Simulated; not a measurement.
# Computed properties of Ti

Ti:
```yaml
crystal:
  lattice:
    - [2.86485, 0.00000, 0.00000]
    - [-1.43242, 2.48103, 0.00000]
    - [0.00000, 0.00000, 4.53043]
  atoms:
    - { symbol: Ti, position: [0.33333, 0.66667, 0.25000] }
    - { symbol: Ti, position: [0.66667, 0.33333, 0.75000] }
```

Space group P6_3/mmc (No. 194), hcp (Mg type); conventional cell a = 2.8648 Å, b = 2.8648 Å, c = 4.5304 Å, α = 90.00°, β = 90.00°, γ = 120.00°.

Method: plane-wave PAW LDA. Structure relaxed to zero pressure with the same functional. Other levels are named where they apply.

### Cell and energy

- Volume per atom = 16.10 Å³
- Density = 4.94 g/cm³

### Electronic structure

* **Electronic character**: metallic (no gap)
* **Density of states at the Fermi level**: 0.88 states/eV per atom (mean over ±0.08 eV)

### Mechanics

* **Bulk modulus (Birch–Murnaghan fit)**: 127 GPa
* **Pressure derivative B′**: 3.5
* **Elastic constants (relaxed ions, GPa)**: C11 = 168, C12 = 115, C13 = 92.7, C33 = 205, C44 = 33.4
* **Mechanical stability**: stable (all eigenvalues of C positive)
* **Hill bulk and shear moduli**: 127 and 33.8 GPa
* **Young's modulus**: 93.0 GPa
* **Poisson's ratio**: 0.38
* **Debye temperature from the elastic constants**: 348 K

### Phonons

- Highest zone-centre frequency: 215 cm^-1
- Zone-centre stability: no imaginary mode at Γ

Measured values beside these (the calculation is for a static lattice, so differences also hold thermal and zero-point effects unless the basis says static lattice):

```tsv
quantity	measured	LDA	basis and source
V (Å³/atom)	17.50	16.10	static lattice; 0 K; as given in K. Lejaeghere, V. Van Speybroeck, G. Van Oost et al., Critical reviews in solid state and materials sciences (2013), arXiv:1204.2733
B₀ (GPa)	108	127	static lattice; 0 K; zero-point energy and finite temperature contributions removed; as given in Vázquez-Parga, Fernández-Martínez, Viñes, J. Chem. Theory Comput. (2023), doi:10.1021/acs.jctc.3c00612
C11 (GPa)	176	168	0 K or low temperature; 4 K; as given in Alberto Ferrari, Malte Schröder, Yury Lysogorskiy et al., Modelling and Simulation in Materials Science and Engineering (2019), arXiv:1905.01197
C12 (GPa)	87.0	115	0 K or low temperature; 4 K; as given in Alberto Ferrari, Malte Schröder, Yury Lysogorskiy et al., Modelling and Simulation in Materials Science and Engineering (2019), arXiv:1905.01197
C13 (GPa)	68.0	92.7	0 K or low temperature; 4 K; as given in Alberto Ferrari, Malte Schröder, Yury Lysogorskiy et al., Modelling and Simulation in Materials Science and Engineering (2019), arXiv:1905.01197
C33 (GPa)	191	205	0 K or low temperature; 4 K; as given in Alberto Ferrari, Malte Schröder, Yury Lysogorskiy et al., Modelling and Simulation in Materials Science and Engineering (2019), arXiv:1905.01197
C44 (GPa)	51.0	33.4	0 K or low temperature; 4 K; as given in Alberto Ferrari, Malte Schröder, Yury Lysogorskiy et al., Modelling and Simulation in Materials Science and Engineering (2019), arXiv:1905.01197
```

The LDA relaxation kept the symmetry of its start. No spin polarisation was allowed. As this level gives no gap, shear constants depend on the k-mesh and smearing (Fermi–Dirac, 0.1 eV here). As this level gives no gap, phonon frequencies hold no LO–TO term and depend on the k-mesh and smearing (Fermi–Dirac, 0.1 eV here). Axis ratios of metals converge slowly with the k-mesh, so a and c are less sure than the volume.

Potentials: the earlier of the program's two PAW sets. The files were generated under PBE; for other functionals the program regenerates the frozen cores, and for LDA and PBEsol the local potential too.
